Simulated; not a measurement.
# SO2 (SMILES O=S=O) at r2SCAN0/STO-3G

What is the vertical ionisation energy of SO2 at r2SCAN0/STO-3G? 

The results are computed with an electronic-structure code.

57 further runs of the same task are left out: 19 that didn't finish, 38 set aside as unsound or not needed.

**Measured values to compare with.**

NIST CCCBDB quotes, for the gas: vertical ionisation energy 12.5 eV.

The results are compared with them further down.

### Step 1. The structure to begin with

SO2 has 3 atoms, charge 0, and is taken as a singlet. As SMILES, `O=S=O`. The coordinates come from a PBE0-D4/def2-TZVP relaxation.

Bond lengths: O1–S2 1.431 Å, S2–O3 1.431 Å. Angles: O1–S2–O3 118.9°.

### Step 2. A single-point energy at r2SCAN0/STO-3G

Input file run.yaml:

```yaml
crystal:
  periodic: [false, false, false]
  atoms:
    - symbol: O
      position_ang: [-0.974420, 0.645900, -0.459510]
    - symbol: S
      position_ang: [0.269520, 0.357380, 0.186790]
    - symbol: O
      position_ang: [0.704900, -1.003280, 0.272720]
basis:
  gaussian:
    orbitals: STO-3G
hamiltonian:
  xc: {name: r2SCAN0}
accuracy: high
```

Command:

```bash
$ dft run run.yaml --threads 1 --pin off --max-ram 3480MiB --events-out events.jsonl --progress --plain --runs-dir runs
```

Standard output:

```text
Warning: RAYON_NUM_THREADS=1 ignored (pool sized by the plan → 1); use --threads N
Functional definition: r2SCAN0
  name "r2SCAN0"
  parameter a = 0.25
  parameter k0 = 0.174
  parameter k1 = 0.065
  parameter a1 = 4.9479
  exchange = (1 - a)*r2scan_x(k0 = k0, k1 = k1, a1 = a1) + a*exact_x
  correlation = r2scan_c
337 factors; integrals over basis functions are off by at most 2.4e-8 eV
mean field evaluation 1: about -14738.6531 eV, gradient 4.1e1 eV
mean field evaluation 2: about -14739.1718 eV, gradient 3.9e1 eV
mean field evaluation 4: about -14744.6869 eV, gradient 1.3e-1 eV
mean field evaluation 8: about -14744.6985 eV, gradient 7.5e-3 eV
mean field evaluation 16: about -14744.6985 eV, gradient 2.1e-8 eV
mean field -14744.69849511 eV, -541.8576753798 hartree, gradient 2.1e-8 eV, S^2 0.000000; 0 other end points of the search recorded, 0 dependent functions left out
reference -14744.69849523 eV, -541.8576753843 hartree; 16, 16 occupied and 3, 3 virtual orbitals, 337 factors
Total energy: -14744.69849523 eV, -541.8576753843 hartree
```

It took 2 s on 1 thread of Arm Neoverse V1, shared host; peak memory 0.12 GiB.

### Step 3. The doublet cation at the same level

Input file molecule.yaml:

```yaml
crystal:
  periodic: [false, false, false]
  atoms:
    - {symbol: O, position_ang: [-0.974420, 0.645900, -0.459510]}
    - {symbol: S, position_ang: [0.269520, 0.357380, 0.186790]}
    - {symbol: O, position_ang: [0.704900, -1.003280, 0.272720]}
basis:
  gaussian:
    orbitals: STO-3G
total_charge: 1
magnetization:
  spin_polarized: true
  initial_magnetization: 1
hamiltonian:
  xc: {name: r2SCAN0}
accuracy: high
```

Command:

```bash
$ dft run molecule.yaml --threads 1 --pin off --max-ram 3480MiB --events-out events.jsonl --progress --plain --runs-dir runs
```

Standard output, shortened:

```text
Warning: RAYON_NUM_THREADS=1 ignored (pool sized by the plan → 1); use --threads N
[... 8 set-up lines as earlier in the session ...]
337 factors; integrals over basis functions are off by at most 2.4e-8 eV
mean field evaluation 1: about -14726.6101 eV, gradient 3.8e1 eV
mean field evaluation 2: about -14723.5470 eV, gradient 4.2e1 eV
mean field evaluation 4: about -14736.7886 eV, gradient 3.5e-1 eV
mean field evaluation 8: about -14736.7973 eV, gradient 9.0e-2 eV
mean field evaluation 16: about -14736.7974 eV, gradient 2.2e-6 eV
mean field evaluation 32: about -14736.8199 eV, gradient 1.4e-1 eV
mean field evaluation 64: about -14736.5461 eV, gradient 2.0e0 eV
mean field -14736.82028165 eV, -541.5681563750 hartree, gradient 1.9e-8 eV, S^2 0.896219; 8 other end points of the search recorded, 0 dependent functions left out
reference -14736.82028184 eV, -541.5681563820 hartree; 16, 15 occupied and 3, 4 virtual orbitals, 337 factors
Total energy: -14736.82028184 eV, -541.5681563820 hartree
```

Run time: 11 s. Hardware: 1 thread of Arm Neoverse V1, shared host; peak memory 0.2 GiB.

### Step 4. Summary of results

Level: r2SCAN0/STO-3G.

| quantity | value |
| --- | --- |
| singlet SO2: total energy | -541.85768 Eh |
| doublet cation: total energy | -541.56816 Eh |
| doublet cation: ⟨S²⟩ | 0.896 |
| vertical ionisation energy (to the doublet cation) | 7.878 eV |

**Reading.** Removing an electron at fixed nuclei costs 7.88 eV (182 kcal/mol). The measured vertical value is 12.50 eV (NIST CCCBDB): this level is 4.62 eV (37 %) too low. In a minimal basis such a difference can be off by several eV, whatever the method. ⟨S²⟩ (doublet cation) is 0.90 where a pure doublet has 0.75: the reference is spin-contaminated.
